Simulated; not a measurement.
For A-type hexagonal La2O3, PBEsol+SOC (plane waves, PAW) gives:

* **equilibrium lattice constant a**: 3.906 Å
* **c axis length**: 6.040 Å
* **bulk modulus B0**: 117 GPa

Question: What does r²SCAN+SOC (PAW) give for the same quantities?

Answer: 
- lattice constant a: 3.935 Å (rises by 0.7 %)
- lattice parameter c: 6.126 Å (increases by 1.4 %)
- bulk modulus: 116 GPa (is nearly the same)

For comparison: lattice constant a 3.934 Å (measured, 300 K, not corrected to a static lattice, our sources range from 3.934 to 3.940; as tabulated in Santana et al. (2016), arXiv:1608.06321); lattice parameter c 6.13 Å (measured, temperature not stated, no zero-point or thermal correction; as tabulated in Rustad et al. (2011), arXiv:1107.4261); bulk modulus 113 GPa (measured, 300 K, not corrected to a static lattice; as tabulated in Santana et al. (2016), arXiv:1608.06321).

Changes are worked out from the printed values.

Unless a cell is named, each level is at its own relaxed cell (PBEsol+SOC 15.96, r²SCAN+SOC 16.43 Å³/atom).

The program's density-functional and Hartree–Fock values are scalar-relativistic unless marked +SOC, with PAW data made under PBE.
